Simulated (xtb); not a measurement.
xtb input (GFN2-xTB):

```bash
xtb mol.xyz --gfn 2 --sp --chrg -1 --uhf 0
```
mol.xyz:
```
9

C      0.00080378    -0.02177211     0.41324146
C     -0.00024699    -0.78565312    -0.85206570
C     -0.00289049     0.75882242    -0.86330175
C      0.00340449    -0.09814573     1.74489492
H     -0.90817693    -1.28775662    -1.19152984
H      0.90811688    -1.28467239    -1.19490016
H      0.90395000     1.25679477    -1.21086112
H     -0.91270055     1.25370994    -1.20749014
H      0.00238584     0.94241549     2.14816769
```

Output:

```
           -------------------------------------------------
          |                Calculation Setup                |
           -------------------------------------------------

           -------------------------------------------------
          |                 G F N 2 - x T B                 |
           -------------------------------------------------

        Reference                      10.1021/acs.jctc.8b01176
      * Hamiltonian:
        H0-scaling (s, p, d)           1.850000    2.230000    2.230000
        zeta-weighting                 0.500000
      * Dispersion:
        s8                             2.700000
        a1                             0.520000
        a2                             5.000000
        s9                             5.000000
      * Repulsion:
        kExp                           1.500000    1.000000
        rExp                           1.000000
      * Coulomb:
        alpha                          2.000000
        third order                    shell-resolved
        anisotropic                    true
        a3                             3.000000
        a5                             4.000000
        cn-shift                       1.200000
        cn-exp                         4.000000
        max-rad                        5.000000

          ...................................................
          :                      SETUP                      :
          :.................................................:
          :  # basis functions                  21          :
          :  # atomic orbitals                  21          :
          :  # shells                           13          :
          :  # electrons                        22          :
          :  max. iterations                   250          :
          :  Hamiltonian                  GFN2-xTB          :
          :  restarted?                      false          :
          :  GBSA solvation                  false          :
          :  PC potential                    false          :
          :  electronic temp.          300.0000000     K    :
          :  accuracy                    1.0000000          :
          :  -> integral cutoff          0.2500000E+02      :
          :  -> integral neglect         0.1000000E-07      :
          :  -> SCF convergence          0.1000000E-05 Eh   :
          :  -> wf. convergence          0.1000000E-03 e    :
          :  Broyden damping             0.4000000          :
          :  net charge                         -1          :
          :  unpaired electrons                  0          :
          ...................................................

 iter      E             dE          RMSdq      gap      omega  full diag
   1    -11.2309669 -0.112310E+02  0.467E+00    4.05       0.0  T
   2    -11.2698210 -0.388541E-01  0.417E+00    3.61       1.0  T
   3    -11.3065152 -0.366941E-01  0.220E+00    3.89       1.0  T
   4    -11.3062214  0.293758E-03  0.623E-01    3.83       1.0  T
   5    -11.3074325 -0.121107E-02  0.166E-01    3.90       1.0  T
   6    -11.3074308  0.166227E-05  0.105E-01    3.90       1.0  T
   7    -11.3074402 -0.932533E-05  0.568E-02    3.92       1.0  T
   8    -11.3074603 -0.201202E-04  0.661E-03    3.92       5.0  T
   9    -11.3074604 -0.748848E-07  0.102E-03    3.92      32.6  T
  10    -11.3074604 -0.491373E-08  0.569E-04    3.92      58.6  T
  11    -11.3074604  0.183854E-08  0.640E-04    3.92      52.1  T

   *** convergence criteria satisfied after 11 iterations ***

         #    Occupation            Energy/Eh            Energy/eV
      -------------------------------------------------------------
         1        2.0000           -0.4037785             -10.9874
       ...           ...                  ...                  ...
         5        2.0000           -0.2945148              -8.0142
         6        2.0000           -0.2527254              -6.8770
         7        2.0000           -0.2237407              -6.0883
         8        2.0000           -0.1982104              -5.3936
         9        2.0000           -0.1648461              -4.4857
        10        2.0000           -0.1094004              -2.9769
        11        2.0000           -0.0586882              -1.5970 (HOMO)
        12                          0.0852976               2.3211 (LUMO)
        13                          0.1902172               5.1761
        14                          0.3084706               8.3939
        15                          0.3139960               8.5443
        16                          0.3962007              10.7812
       ...                                ...                  ...
        21                          0.9776798              26.6040
      -------------------------------------------------------------
                  HL-Gap            0.1439858 Eh            3.9181 eV
             Fermi-level            0.0133047 Eh            0.3620 eV

 SCC (total)                   0 d,  0 h,  0 min,  0.004 sec
 SCC setup                      ...        0 min,  0.000 sec (  2.634%)
 Dispersion                     ...        0 min,  0.000 sec (  1.722%)
 classical contributions        ...        0 min,  0.000 sec (  0.708%)
 integral evaluation            ...        0 min,  0.000 sec ( 11.642%)
 iterations                     ...        0 min,  0.002 sec ( 56.567%)
 molecular gradient             ...        0 min,  0.001 sec ( 22.868%)
 printout                       ...        0 min,  0.000 sec (  3.564%)

         :::::::::::::::::::::::::::::::::::::::::::::::::::::
         ::                     SUMMARY                     ::
         :::::::::::::::::::::::::::::::::::::::::::::::::::::
         :: total energy             -11.131301777102 Eh    ::
         :: gradient norm              0.040944273507 Eh/a0 ::
         :: HOMO-LUMO gap              3.918052042751 eV    ::
         ::.................................................::
         :: SCC energy               -11.307458752788 Eh    ::
         :: -> isotropic ES            0.131980383618 Eh    ::
         :: -> anisotropic ES          0.009672033695 Eh    ::
         :: -> anisotropic XC          0.006308550332 Eh    ::
         :: -> dispersion             -0.005171869808 Eh    ::
         :: repulsion energy           0.176156975686 Eh    ::
         :: add. restraining           0.000000000000 Eh    ::
         :: total charge              -1.000000000000 e     ::
         :::::::::::::::::::::::::::::::::::::::::::::::::::::

           -------------------------------------------------
          |                Property Printout                |
           -------------------------------------------------

    * Orbital Energies and Occupations

         #    Occupation            Energy/Eh            Energy/eV
      -------------------------------------------------------------
         1        2.0000           -0.4037785             -10.9874
         2        2.0000           -0.3571751              -9.7192
         3        2.0000           -0.3298415              -8.9754
         4        2.0000           -0.3053355              -8.3086
         5        2.0000           -0.2945148              -8.0142
         6        2.0000           -0.2527254              -6.8770
         7        2.0000           -0.2237407              -6.0883
         8        2.0000           -0.1982104              -5.3936
         9        2.0000           -0.1648461              -4.4857
        10        2.0000           -0.1094004              -2.9769
        11        2.0000           -0.0586882              -1.5970 (HOMO)
        12                          0.0852976               2.3211 (LUMO)
        13                          0.1902172               5.1761
Note: The following floating-point exceptions are signalling: IEEE_UNDERFLOW_FLAG IEEE_DENORMAL
normal termination of xtb
        14                          0.3084706               8.3939
        15                          0.3139960               8.5443
        16                          0.3962007              10.7812
        17                          0.4330227              11.7831
        18                          0.4504874              12.2584
        19                          0.5097157              13.8701
        20                          0.5284864              14.3808
        21                          0.9776798              26.6040
      -------------------------------------------------------------
                  HL-Gap            0.1439858 Eh            3.9181 eV
             Fermi-level            0.0133047 Eh            0.3620 eV

     #   Z          covCN         q      C6AA      α(0)
     1   6 C        2.936    -0.078    29.938     8.973
     2   6 C        3.800    -0.065    21.744     6.639
     3   6 C        3.799    -0.075    21.929     6.668
     4   6 C        1.901    -0.372    43.042    10.596
     5   1 H        0.924    -0.065     4.488     3.313
     6   1 H        0.924    -0.065     4.488     3.313
     7   1 H        0.924    -0.071     4.645     3.371
     8   1 H        0.924    -0.071     4.645     3.371
     9   1 H        0.921    -0.139     7.136     4.178

 Mol. C6AA /au·bohr⁶  :       1059.701809
 Mol. C8AA /au·bohr⁸  :      23641.670963
 Mol. α(0) /au        :         50.420890

Wiberg/Mayer (AO) data.
largest (>0.10) Wiberg bond orders for each atom

 ---------------------------------------------------------------------------
     #   Z sym  total        # sym  WBO       # sym  WBO       # sym  WBO
 ---------------------------------------------------------------------------
     1   6 C    3.846 --     4 C    1.976     2 C    0.954     3 C    0.895
     2   6 C    3.897 --     5 H    0.971     6 H    0.971     1 C    0.954
                             3 C    0.948
     3   6 C    3.874 --     8 H    0.971     7 H    0.971     2 C    0.948
                             1 C    0.895
     4   6 C    3.068 --     1 C    1.976     9 H    0.935
     5   1 H    0.996 --     2 C    0.971
     6   1 H    0.996 --     2 C    0.971
     7   1 H    0.995 --     3 C    0.971
     8   1 H    0.995 --     3 C    0.971
     9   1 H    0.981 --     4 C    0.935
 ---------------------------------------------------------------------------

Topologies differ in total number of bonds
Writing topology from bond orders to xtbtopo.mol

molecular dipole:
                 x           y           z       tot (Debye)
 q only:       -0.002      -0.205      -1.003
   full:       -0.004       0.251      -1.781       4.572
molecular quadrupole (traceless):
                xx          xy          yy          xz          yz          zz
 q only:        4.429       0.002       2.154      -0.019      -1.050      -6.583
  q+dip:        5.214       0.007       2.505      -0.027       1.488      -7.720
   full:        6.021       0.009       2.714      -0.030       1.780      -8.735

           -------------------------------------------------
          | TOTAL ENERGY              -11.131301777102 Eh   |
          | GRADIENT NORM               0.040944273507 Eh/α |
          | HOMO-LUMO GAP               3.918052042751 eV   |
           -------------------------------------------------

------------------------------------------------------------------------
------------------------------------------------------------------------
 total:
 SCF:
```

It need not be the lowest isomer of its formula. Whether it binds its extra electron was not tested at this geometry.
